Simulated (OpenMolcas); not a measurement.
# H2O2 (hydrogen peroxide): levels of theory compared

Wanted: a comparison of 6 runs (B3LYP/STO-3G, M06-2X/STO-3G, PBE0/STO-3G, UPBE/STO-3G, r2SCAN/STO-3G, CISD/STO-3G) of H2O2 (hydrogen peroxide). 

The calculation is run with OpenMolcas 26.06.

2 further runs of the same task are left out: 2 that didn't finish.

**What is known from experiment.**

Hydrogen peroxide is a twisted chain in which a single O–O bond joins two hydroxyl groups turned out of a common plane. In the gas the O–O bond is 1.4518 ± 0.0006 Å long and the O–H bond 0.962 ± 0.001 Å, with an H–O–O angle of 100.0 ± 0.1° and a dihedral angle of 113.7 ± 0.2° [2]. These are equilibrium parameters, fitted to the rotational constants of HOOH, HOOD and DOOD after coupled-cluster corrections for vibration [2]. They can be compared directly with a computed minimum, though they are not wholly independent of theory.

The measured rotational constants describe the vibrating molecule. For the ground state of HOOH, A, B and C are 301730.35, 26168.41 and 25158.11 MHz, and for DOOD 165084.51, 23328.73 and 22018.50 MHz, all quoted from earlier work [2]. Vibrational averaging places them below the constants of the static equilibrium structure, so a calculation at the minimum should give larger ones.

The two hydroxyl groups can also tunnel through the trans barrier between mirror-image forms, which splits the ground state. In HOOD, studied by submillimetre and far-infrared spectroscopy in a flowing gas of mixed isotopologues at room temperature, the splitting is 173461.54 ± 0.02 MHz [2], or roughly 6 cm⁻¹. The fit includes interaction between the two sublevels and gives each its own constants: A, B and C are 212836.71, 24848.38 and 23397.99 MHz in the lower, and 212665.34, 24812.97 and 23447.92 MHz in the upper, with fit uncertainties below 0.1 MHz [2]. A static calculation has no such splitting; it appears only when the torsional motion is solved on the potential. It also depends strongly on isotope, and in HOOH is roughly twice as large.

The infrared bands belong to H₂O₂ in ices and are doubtful as frequencies of the free molecule. After electron-irradiated water ice had been warmed to 170 K and most of the water had sublimed, the residue showed the asymmetric bend at 1389 cm⁻¹, the symmetric bend at 1454 cm⁻¹ and their combination at 2848 cm⁻¹ [3]. In the crystalline water ice at 12 K the combination band lay at 2851 ± 2 cm⁻¹ and was about 45 cm⁻¹ wide [3]. Hydrogen bonding stiffens the bends, the asymmetric one most, and so puts them well above their gas-phase positions. H₂¹⁸O₂, formed at 10 K in an ice grown from acetylene, ¹⁸O₂ and hydrogen atoms, absorbed at 832 and 1384 cm⁻¹ in reflection–absorption spectra [1]; the lower band is probably the O–O stretch.

Sources

[1] "Formation of complex molecules in translucent clouds: Acetaldehyde, vinyl alcohol, ketene, and ethanol via nonenergetic processing of C2H2 ice" (2020, arXiv:2002.06971)
[2] "Accidental Interaction in the Torsional Spectrum of Singly Deuterated Hydrogen Peroxide HOOD" (2021, arXiv:2105.09186)
[3] "Formation of Hydrogen, Oxygen, and Hydrogen Peroxide in Electron Irradiated Crystalline Water Ice" (2005, arXiv:astro-ph/0511548)

This is context; the session makes no direct comparison.

**1. Starting point**

H2O2 has 4 atoms, charge 0, and is taken as a singlet. SMILES: `OO`. The O1–O2 distance was set to 2.851 Å, away from the relaxed value. At this shape a bond of the SMILES string is far longer than usual.

Bond lengths: O1–H3 0.965 Å, O2–H4 0.965 Å.

**2. A single-point energy at B3LYP/STO-3G (run 1)**

The input, job.inp:

```
* H2O2 Kohn-Sham DFT
&gateway
baslib=$CurrDir
coord
4
angstrom
O       -1.021897      -1.890593      -0.145699
O        0.048300       0.728400       0.206900
H       -0.348697      -2.426493       0.291101
H        0.252100       0.969800      -0.704900
basis=STO-3G
group=NoSym
&seward
gridinput
Grid=UltraFine
End of Grid
&scf
ksdft=B3LYP
thresholds=1e-10 1e-07 1e-07 1e-05
prorbitals=1 1
```

The basis set STO-3G is read from a file made from the Basis Set Exchange's data (not shown).

Command:

```sh
$ export MOLCAS_MEM=1860
$ pymolcas job.inp > job.log
```

What it wrote:

```text
--- Start Module: gateway ---
[...]
--- Stop Module: gateway /rc=_RC_ALL_IS_WELL_ ---
--- Start Module: seward ---
[...]
      Basis functions           12
--- Stop Module: seward /rc=_RC_ALL_IS_WELL_ ---
--- Start Module: scf ---
[...]
       Convergence after  14 Iterations
[...]
::    Total KS-DFT energy                            -149.2121970610
[...]
      Total spin, S                                     0.0000000000
[...]
      Total electronic charge=   18.000000
      Total            charge=   -0.000000
[...]
      Dipole Moment (debye):
      Origin of the operator (angstrom)=   -0.4608   -0.5898    0.0165
                   X=  1.1268E+00               Y= -3.7835E-01               Z= -6.1026E-01           Total=  1.3361E+00
      Quadrupole Moment (debye*angstrom):
[...]
--- Stop Module: scf /rc=_RC_ALL_IS_WELL_ ---
[...]
```

Run time: 4.5 s. Hardware: 1 thread of Arm Neoverse V1, shared host; peak memory 0.37 GiB.

**3. The energy at M06-2X/STO-3G (run 2)**

The input, job.input:

```
&GATEWAY
BasLib=$CurrDir
Coord
4
angstrom
O       -1.021897      -1.890593      -0.145699
O        0.048300       0.728400       0.206900
H       -0.348697      -2.426493       0.291101
H        0.252100       0.969800      -0.704900
Basis=STO-3G
Group=NoSym
&SEWARD
GridInput
Grid=UltraFine
End of Grid
&SCF
KSDFT=M062X
Thresholds=1e-10 1e-07 1e-07 1e-05
PrOrbitals=1 1
```

The basis set STO-3G is read from a file made from the Basis Set Exchange's data (not shown).

Command:

```sh
$ export MOLCAS_MEM=1860
$ pymolcas job.input > job.log
```

What it wrote:

```text
--- Start Module: gateway ---
[...]
--- Stop Module: gateway /rc=_RC_ALL_IS_WELL_ ---
--- Start Module: seward ---
[...]
      Basis functions           12
--- Stop Module: seward /rc=_RC_ALL_IS_WELL_ ---
--- Start Module: scf ---
[...]
       Convergence after  18 Iterations
[...]
::    Total KS-DFT energy                            -149.1658829895
[...]
      Total spin, S                                     0.0000000000
[...]
      Total electronic charge=   18.000000
      Total            charge=   -0.000000
[...]
      Dipole Moment (debye):
      Origin of the operator (angstrom)=   -0.4608   -0.5898    0.0165
                   X=  1.1569E+00               Y= -3.8846E-01               Z= -6.2658E-01           Total=  1.3718E+00
      Quadrupole Moment (debye*angstrom):
[...]
--- Stop Module: scf /rc=_RC_ALL_IS_WELL_ ---
[...]
```

Wall time 5.7 s (1 thread of Arm Neoverse V1, shared host); peak memory 0.37 GiB.

Runs 3 to 5 aren't shown in full; the table further down has their settings and results.

**4. A single-point energy at CISD/STO-3G (run 6)**

The input, job.inp:

```
&GATEWAY
  BasLib=$CurrDir
  Coord
  4
  angstrom
  O       -1.021897      -1.890593      -0.145699
  O        0.048300       0.728400       0.206900
  H       -0.348697      -2.426493       0.291101
  H        0.252100       0.969800      -0.704900
  Basis=STO-3G
  Group=NoSym

&SEWARD

&SCF
  Thresholds=1e-10 1e-07 1e-07 1e-05
  PrOrbitals=1 1

&MOTRA
  Frozen=2

&GUGA
  Electrons=14
  Spin=1
  Inactive=7
  Active=0
  CIAll=1

&CPF
  SDCI
```

The basis set STO-3G is read from a file made from the Basis Set Exchange's data (not shown).

Command:

```sh
$ export MOLCAS_MEM=1860
$ pymolcas job.inp > job.log
```

What it wrote:

```text
--- Start Module: gateway ---
[...]
--- Stop Module: gateway /rc=_RC_ALL_IS_WELL_ ---
[...]
      Basis functions           12
[...]
       Convergence after  27 Iterations
[...]
::    Total SCF energy                               -148.4006672343
[...]
      Total spin, S                                     0.0000000000
[...]
      *** WARNING: Default frozen orbitals is overwritten by user input.
      *** Default values:   2
[...]
--- Start Module: guga ---
[...]
--- Stop Module: guga /rc=_RC_ALL_IS_WELL_ ---
--- Start Module: cpf ---
[...]
      Active orbitals                            0       0
[...]
      Spin quantum number                      0.0
[...]
     FINAL CI ENERGY          -148.74859476
     FINAL CORRELATION ENERGY   -0.34792752  REFERENCE ENERGY    -148.40066723
[...]
     REL. CI ENERGY           -148.74859476
[...]
      Total electronic charge=   18.000000
      Total            charge=    0.000000
[...]
      Dipole Moment (debye):
      Origin of the operator (angstrom)=   -0.4608   -0.5898    0.0165
                   X=  1.1451E+00               Y= -3.8451E-01               Z= -6.2018E-01           Total=  1.3578E+00
      Quadrupole Moment (debye*angstrom):
[...]
--- Stop Module: cpf /rc=_RC_ALL_IS_WELL_ ---
[...]
```

Wall time 1.9 s (1 thread of Arm Neoverse V1, shared host); peak memory 0.37 GiB.

**5. The series**

| run | level | scramble | integration grid | energy (Eh) | dipole moment (D) of the reference | HOMO energy (eV) | LUMO energy (eV) | wall time |
| --- | --- | --- | --- | --- | --- | --- | --- | --- |
| 1 | B3LYP/STO-3G | – | UltraFine | -149.212197 | 1.34 | -4.16 | -2.60 | 4.5 s |
| 2 | M06-2X/STO-3G | – | UltraFine | -149.165883 | 1.37 | -4.92 | -1.56 | 5.7 s |
| 3 | PBE0/STO-3G | – | UltraFine | -149.068809 | 1.36 | -4.28 | -2.45 | 3.9 s |
| 4 | UPBE/STO-3G | 0.25 | UltraFine | -149.144123 | 1.30 | -1.42 | -1.08 | 20 s |
| 5 | r2SCAN/STO-3G | – | UltraFine | -149.183277 | 1.32 | -2.78 | -2.76 | 26 s |
| 6 | CISD/STO-3G | – | – | -148.748595 | 1.41 | -5.14 | 0.73 | 1.9 s |

**6. Results**

```
                                          quantity          value
                               run 6: total energy  -148.74859 Eh
         run 6: dipole moment (mean-field density)         1.41 D
        run 6: HOMO energy (Hartree–Fock orbitals)       -5.14 eV
        run 6: LUMO energy (Hartree–Fock orbitals)        0.73 eV
      run 6: HOMO–LUMO gap (Hartree–Fock orbitals)        5.86 eV
run 6: correlation energy (2 core orbitals frozen)     -347.9 mEh
```

**Reading.** Over runs 1, 2, 3, 4, 5 the dipole moment (its size) runs from 1.30 D (UPBE/STO-3G) to 1.37 D (M06-2X/STO-3G). Over runs 1, 2, 3, 4, 5 the HOMO–LUMO gap runs from 0.02 eV (r2SCAN/STO-3G) to 3.37 eV (M06-2X/STO-3G). Totals of different functionals can't be ranked against each other. In runs 1, 2, 3, 4, 5, 6 the basis is minimal, so the values are rough. In runs 1, 2, 3, 5, 6 a closed-shell determinant meets a far-stretched bond, which it describes badly. Spin contamination of the reference: run 4 ⟨S²⟩ = 1.00. Where it is this large, the reference is a mixture of spin states, and values that rest on it are in doubt. All runs together took 62 s, the longest 26 s.
